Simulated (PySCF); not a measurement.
# pentanal (C₅H₁₀O): electronic excitations at several levels of theory

How much do the electronic excitations of pentanal (C₅H₁₀O) (`CCCCC=O`) depend on the level of theory, and what does each level cost?

The runs use PySCF 2.14.0, with density-fitted response routines of our own; the level of theory stands in each step. All values are computed, except where a source is named. Atoms count from 0, in the outputs and in this text.

**Measured values to compare with.**

Muller, Mokrushina, Arlt, J. Chem. Eng. Data 57 (2012) 1231, supporting information reports: dipole moment (phase not stated) 2.57 D.

The runs below are set against these values where they give the same quantity.

## 1. The molecule as given

16 atoms, charge 0, multiplicity 1; geometry from: MMFF94s. The atoms were then displaced at random by about 0.03 Å, so the start is not that level's minimum.

Bonds of the start (Å): C0–C1 1.43, C1–C2 1.50, C2–C3 1.66, C3–C4 1.42, C4–O5 1.23, C0–H6 1.17, C0–H7 1.07, C0–H8 1.03, C1–H9 1.13, C1–H10 1.09, C2–H11 1.05, C2–H12 1.13, C3–H13 1.13, C3–H14 1.14, C4–H15 1.11.

## 2. Optimising the geometry at PBE0-D3(BJ)/def2-SVP

Job settings and geometry (Å):

```
{"job": {"xc": "PBE0", "basis": "def2-SVP", "d3": "d3bj", "grid": 1, "shake": 0.03, "kind": "geom"}, "charge": 0, "multiplicity": 1}
C     -2.301640     0.190840    -0.175360
C     -1.124910    -0.299910     0.461200
C      0.094580     0.188170    -0.270640
C      1.511410    -0.355780     0.405300
C      2.669950     0.075620    -0.297650
O      2.706470     0.848790    -1.251210
H     -2.340030     1.355880    -0.161240
H     -3.207730    -0.073160     0.322430
H     -2.439030    -0.035910    -1.174450
H     -1.092270     0.017220     1.548710
H     -1.175200    -1.390470     0.480450
H      0.142440    -0.107680    -1.277960
H      0.104430     1.322420    -0.265230
H      1.417620    -0.035570     1.483350
H      1.389570    -1.489880     0.392780
H      3.609980    -0.244540     0.205000
```

Command:

```console
> OMP_NUM_THREADS=1 python probes_run.py task.json out
```

The driver reads the jobs from task.json and runs them one after another.

Output:

```text
step   0  E = -271.22566534  max force = 0.112863
step   1  E = -271.25799330  max force = 0.020185
step   2  E = -271.26082308  max force = 0.008826
step   3  E = -271.26018243  max force = 0.013543
step   4  E = -271.26113387  max force = 0.003790
step   5  E = -271.26125268  max force = 0.001340
step   6  E = -271.26127115  max force = 0.000714
step   7  E = -271.26128164  max force = 0.000405
optimisation converged
```

Wall time 48 s (1 thread of Arm Neoverse V2, shared host); peak memory 0.51 GiB.

Relaxation path: (the energy doesn't fall at every step)

```tsv
step	energy from step 0 (eV)	largest force component (eV/Å)
0	0.0000	5.8037
1	-0.8797	1.0380
2	-0.9567	0.4539
3	-0.9393	0.6964
4	-0.9651	0.1949
5	-0.9684	0.0689
6	-0.9689	0.0367
7	-0.9692	0.0208
```

Close pairs (by a distance rule), those that changed most:

```tsv
bond	before (Å)	after (Å)	change (Å)
C2–C3	1.661	1.517	-0.144
C0–C1	1.425	1.520	+0.095
C3–C4	1.422	1.501	+0.079
C0–H8	1.034	1.102	+0.068
C0–H6	1.166	1.102	-0.064
C2–H11	1.051	1.103	+0.052
C0–H7	1.067	1.100	+0.033
C3–H14	1.141	1.108	-0.033
```

The end geometry stands in the next job.

```tsv
at the end point	value
point group (found at 0.08 Å tolerance)	C1
rotational constants (GHz, main isotopes)	10.446, 1.466, 1.328
dipole moment (D)	2.55
```

## 3. TDDFT and polarisability: wB97X-D/def2-SVPD

Job settings and geometry (Å):

```
{"job": {"kind": "uv", "xc": "wB97X-D", "basis": "def2-SVPD", "ip": true}, "charge": 0, "multiplicity": 1}
C     -2.388250     0.252849    -0.200988
C     -1.123306    -0.274471     0.455484
C      0.150518     0.186376    -0.239456
C      1.417063    -0.303417     0.437668
C      2.689961     0.068603    -0.266474
O      2.751386     0.657040    -1.312728
H     -2.412940     1.354314    -0.193542
H     -3.292503    -0.104533     0.314359
H     -2.454699    -0.069181    -1.252417
H     -1.096216     0.038387     1.514711
H     -1.147831    -1.378865     0.472827
H      0.152064    -0.152177    -1.289067
H      0.172311     1.288302    -0.292221
H      1.497774     0.062780     1.478744
H      1.422833    -1.406574     0.537490
H      3.627475    -0.253390     0.261092
```

With the program's defaults for keys left out, this is: TDDFT wB97X-D/def2-SVPD, vertical, gas phase, core orbitals frozen in the response.

Output:

```text
coarse grid: 12720 points
cycle   1  E = -271.3175495641  dE =  7.043e-01  |g| = 7.872e-01  |ddm| = 4.834e+00
cycle   2  E = -271.1499609689  dE =  1.676e-01  |g| = 1.274e+00  |ddm| = 2.269e+00
cycle   3  E = -271.4520309626  dE = -3.021e-01  |g| = 5.172e-02  |ddm| = 1.441e+00
cycle   4  E = -271.4526421284  dE = -6.112e-04  |g| = 3.152e-02  |ddm| = 1.296e-01
cycle   5  E = -271.4528881875  dE = -2.461e-04  |g| = 5.950e-03  |ddm| = 5.387e-02
cycle   6  E = -271.4529003614  dE = -1.217e-05  |g| = 1.767e-03  |ddm| = 1.817e-02
cycle   7  E = -271.4529015014  dE = -1.140e-06  |g| = 6.925e-04  |ddm| = 5.926e-03
final grid: 120968 points
cycle   8  E = -271.5002952046  dE = -1.067e-04  |g| = 3.547e-03  |ddm| = 1.488e-01
cycle   9  E = -271.5002974900  dE = -2.285e-06  |g| = 2.960e-03  |ddm| = 1.704e-02
cycle  10  E = -271.5002990579  dE = -1.568e-06  |g| = 1.057e-03  |ddm| = 3.967e-03
cycle  11  E = -271.5002992584  dE = -2.005e-07  |g| = 3.750e-04  |ddm| = 1.878e-03
cycle  12  E = -271.5002992945  dE = -3.615e-08  |g| = 4.652e-05  |ddm| = 5.563e-04
cycle  13  E = -271.5002992956  dE = -1.105e-09  |g| = 1.479e-05  |ddm| = 1.700e-04
cycle  14  E = -271.5002992957  dE = -9.334e-11  |g| = 5.818e-06  |ddm| = 5.025e-05
converged SCF energy = -271.5002992957

Static polarisability (au): isotropic 65.398, principal 53.864 66.283 76.046

Singlet excitations
state   eV       nm        f      main configurations
  1   4.4008    281.7   0.00025   H->L 0.98
  2   7.4910    165.5   0.02582   H->L+1 0.66, H->L+2 0.18, H->L+3 0.12
  3   8.2487    150.3   0.05033   H-1->L 0.65, H-4->L 0.27
  4   8.3370    148.7   0.00892   H-3->L 0.60, H-2->L 0.09
  5   8.3553    148.4   0.08508   H->L+4 0.50, H->L+2 0.33
  6   8.6349    143.6   0.00163   H->L+3 0.43, H->L+6 0.18, H-2->L 0.15
  7   8.6365    143.6   0.00024   H-2->L 0.45, H->L+3 0.13, H-3->L 0.12
  8   8.8309    140.4   0.00899   H->L+5 0.83, H->L+8 0.14
  9   9.0913    136.4   0.00364   H-1->L+1 0.75, H-1->L+2 0.13
 10   9.1548    135.4   0.11886   H-4->L 0.45, H-1->L 0.18, H-6->L 0.11

Triplet excitations (Tamm-Dancoff, eV): 3.8424 6.1930 7.3642 7.9393
Vertical ionisation energy (delta-SCF) = 9.9121 eV
```

Run time: 66 s. Hardware: 1 thread of Arm Neoverse V2, shared host; peak memory 0.85 GiB.

Frontier orbitals and where they lie:

```tsv
orbital	eV	atoms
HOMO−3	-11.76	C0 22 %, C2 19 %, C3 17 %
HOMO−2	-11.47	C1 26 %, C2 22 %, C0 15 %
HOMO−1	-11.14	C1 23 %, C2 19 %, H9 10 %
HOMO	-9.40	O5 58 %, C4 16 %, C3 11 %
LUMO	1.22	C4 42 %, O5 35 %, C3 9 %
LUMO+1	2.29	C3 15 %, C4 14 %, C1 11 %
LUMO+2	2.68	C0 23 %, C4 9 %, H15 8 %
```

With each of the 10 states as a Gaussian band of 0.4 eV half-width at 1/e, the curve within the window shown has maxima at 149 nm (ε 5,900), 136 nm (ε 5,300) L/(mol cm). Beyond the last state computed it falls off for lack of states. The curve at chosen wavelengths:

nm, ε (L/mol/cm) and a bar:
```
      131       2842 ###############
      139       4515 ########################
      147       5730 ##############################
      154       3832 ####################
      162       1278 #######
      170        816 ####
      178        180 #
      186         14 
      193          1 
      201          0 
      209          0 
      217          0 
      225          0 
      232          0 
      240          0 
      248          1 
      256          3 
      264          6 
      271          8 
      279         10 
      287         10 
      295          8 
      303          6 
      310          4 
      318          2 
      326          1
```

Further results of this job:

```tsv
property	computed	measured
dipole moment (D)	2.85	2.57
polarisability (Å³)	9.69	–
HOMO–LUMO gap (eV)	10.62	–
−ε(HOMO) (eV)	9.40	–
```

Measured: unstated (gas or solution; conformer average); Muller, Mokrushina, Arlt, J. Chem. Eng. Data 57 (2012) 1231, supporting information.

## 4. Ultraviolet spectrum: LC-wPBE/def2-SVPD

Same as in step 3 but for these lines:

```diff
@@ -1,2 +1,2 @@
-{"job": {"kind": "uv", "xc": "wB97X-D", "basis": "def2-SVPD", "ip": true}, "charge": 0, "multiplicity": 1}
+{"job": {"kind": "uv", "xc": "LC-wPBE", "basis": "def2-SVPD", "ip": true}, "charge": 0, "multiplicity": 1}
 C     -2.388250     0.252849    -0.200988
```

With the program's defaults for keys left out, this is: TDDFT LC-wPBE/def2-SVPD, vertical, gas phase, core orbitals frozen in the response.

Output:

```text
coarse grid: 12720 points
cycle   1  E = -271.2303437783  dE =  8.216e-01  |g| = 7.991e-01  |ddm| = 4.811e+00
cycle   2  E = -271.1234332698  dE =  1.069e-01  |g| = 1.175e+00  |ddm| = 2.068e+00
cycle   3  E = -271.3714830171  dE = -2.480e-01  |g| = 4.278e-02  |ddm| = 1.274e+00
cycle   4  E = -271.3721679860  dE = -6.850e-04  |g| = 2.022e-02  |ddm| = 1.318e-01
cycle   5  E = -271.3722909364  dE = -1.230e-04  |g| = 6.314e-03  |ddm| = 4.712e-02
cycle   6  E = -271.3723067278  dE = -1.579e-05  |g| = 1.718e-03  |ddm| = 1.988e-02
cycle   7  E = -271.3723084550  dE = -1.727e-06  |g| = 4.939e-04  |ddm| = 7.403e-03
final grid: 120968 points
cycle   8  E = -271.4270622357  dE = -2.710e-05  |g| = 3.931e-03  |ddm| = 6.878e-02
cycle   9  E = -271.4270634527  dE = -1.217e-06  |g| = 3.648e-03  |ddm| = 1.168e-02
cycle  10  E = -271.4270661295  dE = -2.677e-06  |g| = 7.147e-04  |ddm| = 4.011e-03
cycle  11  E = -271.4270662373  dE = -1.078e-07  |g| = 2.208e-04  |ddm| = 9.779e-04
cycle  12  E = -271.4270662497  dE = -1.242e-08  |g| = 2.948e-05  |ddm| = 4.959e-04
cycle  13  E = -271.4270662502  dE = -4.062e-10  |g| = 1.365e-05  |ddm| = 7.692e-05
converged SCF energy = -271.4270662502

Static polarisability (au): isotropic 63.709, principal 52.709 64.651 73.768

Singlet excitations
state   eV       nm        f      main configurations
  1   4.3644    284.1   0.00023   H->L 0.96
  2   7.7893    159.2   0.02482   H->L+1 0.60, H->L+2 0.18, H->L+3 0.15
  3   8.7987    140.9   0.10396   H->L+4 0.53, H->L+2 0.22
  4   8.8211    140.6   0.00679   H-3->L 0.42, H-7->L 0.15, H-5->L 0.15
  5   8.9016    139.3   0.12390   H-4->L 0.41, H-1->L 0.30
  6   9.1142    136.0   0.01629   H->L+3 0.35, H->L+6 0.24, H->L+1 0.16
  7   9.1988    134.8   0.00677   H->L+5 0.70, H->L+8 0.19
  8   9.2551    134.0   0.00102   H-2->L 0.29, H-9->L 0.21, H-3->L 0.19
  9   9.4762    130.8   0.00234   H-1->L+1 0.64, H-1->L+2 0.17
 10   9.7616    127.0   0.05142   H-1->L 0.33, H-6->L 0.29

Triplet excitations (Tamm-Dancoff, eV): 3.7162 6.0867 7.5413 8.1122
Vertical ionisation energy (delta-SCF) = 10.0504 eV
```

Wall time 72 s (1 thread of Arm Neoverse V2, shared host); peak memory 0.86 GiB.

Key values: HOMO -10.23 eV, LUMO 1.84 eV; lowest singlet 4.36 eV.

[end of part 1 of 2]
